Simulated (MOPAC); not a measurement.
Job for MOPAC: PM3 on SH, 2S+1 = 2, a spin state set in the input, which need not be the lowest, a point of a bond scan (R = 1.386 Å).

```
PM3 1SCF PRECISE CHARGE=0 UHF MS=0.5 THREADS=1
HS

H      0.00000000 1     0.00000000 1     0.00000000 1
S      0.00000000 1     0.00000000 1     1.38551900 1
```

Output:

```
*******************************************************************************
 **                                                                           **
 **                              MOPAC v23.2.5                                **
 **                                                                           **
 *******************************************************************************
 ** MOPAC's Digital Object Identifier: https://doi.org/10.5281/zenodo.6511958 **
 **                                                                           **
 ** Please cite the open-source release paper for use of this MOPAC version:  **
 ** J. E. Moussa and J. J. P. Stewart (2026)                                  **
 ** MOPAC: An open-source semiempirical molecular orbital program             **
 ** J. Open Source Softw., 11(119), 8025, https://doi.org/10.21105/joss.08025 **
 *******************************************************************************

                              PM3 CALCULATION RESULTS

 *******************************************************************************
 *  PM3        - The PM3 Hamiltonian to be used
 *  UHF        - UNRESTRICTED HARTREE-FOCK CALCULATION
 *
 *
 *
 *                 CHARGE ON SYSTEM = 0
 *
 *
 *
 *  MS=        - IN MECI, MAGNETIC COMPONENT OF SPIN =  0.5
 *  PRECISE    - TIGHTER CRITERIA TO BE USED
 *  1SCF       - DO 1 SCF AND THEN STOP
 *  THREADS=1  - MULTI-THREADING NOT USED
 *  T=         - A TIME OF 172800.0 SECONDS REQUESTED
 *  DUMP=N     - RESTART FILE WRITTEN EVERY 7200.0 SECONDS REQUESTED
 *******************************************************************************
PM3 1SCF PRECISE CHARGE=0 UHF MS=0.5 THREADS=1
 HS

   ATOM   CHEMICAL          X               Y               Z
  NUMBER   SYMBOL      (ANGSTROMS)     (ANGSTROMS)     (ANGSTROMS)

     1       H          0.00000000  *   0.00000000  *   0.00000000  *
     2       S          0.00000000  *   0.00000000  *   1.38551900  *



          CARTESIAN COORDINATES

    NO.       ATOM           X           Y           Z

     1         H          0.0000      0.0000      0.0000
     2         S          0.0000      0.0000      1.3855

  H: (PM3): J. J. P. STEWART, J. COMP. CHEM. 10, 209 (1989).
  S: (PM3): J. J. P. STEWART, J. COMP. CHEM. 10, 209 (1989).

           Empirical Formula: H S  =     2 atoms



      MOLECULAR POINT GROUP   :   C*v


          UHF CALCULATION, NO. OF ALPHA ELECTRONS =    4
                           NO. OF BETA  ELECTRONS =    3

 -------------------------------------------------------------------------------
 PM3 1SCF PRECISE CHARGE=0 UHF MS=0.5 THREADS=1
 HS



     1SCF WAS SPECIFIED, SO BFGS WAS NOT USED
     SCF FIELD WAS ACHIEVED


                              PM3 CALCULATION
                                                       MOPAC v23.2.5 Linux




          FINAL HEAT OF FORMATION =         38.39511 KCAL/MOL =     160.64516 KJ/MOL


          COSMO AREA              =         60.15 SQUARE ANGSTROMS
          COSMO VOLUME            =         43.71 CUBIC ANGSTROMS

          IONIZATION POTENTIAL    =          9.235779 EV
          ALPHA SOMO LUMO (EV)    =        -10.358  0.515
          BETA  SOMO LUMO (EV)    =         -9.236 -2.264
          NO. OF ALPHA ELECTRONS  =          4
          NO. OF BETA  ELECTRONS  =          3
          MOLECULAR WEIGHT        =         33.0679         POINT GROUP:  C*v

          MOLECULAR DIMENSIONS (Angstroms)

            Atom       Atom       Distance
            S     2    H     1     1.38552
            S     2    H     1     0.00000
            H     1    S     2     0.00000


          SCF CALCULATIONS        =          1





   ATOM   CHEMICAL          X               Y               Z
  NUMBER   SYMBOL      (ANGSTROMS)     (ANGSTROMS)     (ANGSTROMS)

     1       H          0.00000000  *   0.00000000  *   0.00000000  *
     2       S          0.00000000  *   0.00000000  *   1.38551900  *

                             CARTESIAN COORDINATES

   1    H        0.000000000     0.000000000     0.000000000
   2    S        0.000000000     0.000000000     1.385519000


           Empirical Formula: H S  =     2 atoms



      MOLECULAR POINT GROUP   :   C*v


          ALPHA EIGENVALUES
 -26.52790 -14.06766 -12.35615 -10.35824   0.51464


           BETA EIGENVALUES
 -23.09625 -12.86902  -9.23578  -2.26449   0.83558


              NET ATOMIC CHARGES AND DIPOLE CONTRIBUTIONS

  ATOM NO.   TYPE          CHARGE      No. of ELECS.   s-Pop       p-Pop
    1          H           0.026541        0.9735     0.97346
    2          S          -0.026541        6.0265     1.94781     4.07873
 DIPOLE           X         Y         Z       TOTAL
 POINT-CHG.     0.000     0.000    -0.177     0.177
 HYBRID        -0.000    -0.000    -1.250     1.250
 SUM           -0.000    -0.000    -1.427     1.427


          ATOMIC ORBITAL ELECTRON POPULATIONS

     Atom    s        px        py        pz
    1  H   0.97346
    2  S   1.94781   2.00000   1.00000   1.07873


                    (SZ)    =    0.500000
                    (S**2)  =    0.761542


          ATOMIC ORBITAL SPIN POPULATIONS

    Atom   Total    s     px     py     pz
         Atomic
    1  H -0.1074 -0.107
    2  S  1.1074  0.005 -0.000  1.000  0.102

 **********************
 *                    *
 * JOB ENDED NORMALLY *
 *                    *
 **********************




 == MOPAC DONE ==
```

The run finished.

Cost: about 0.020 core-seconds (a rough figure).
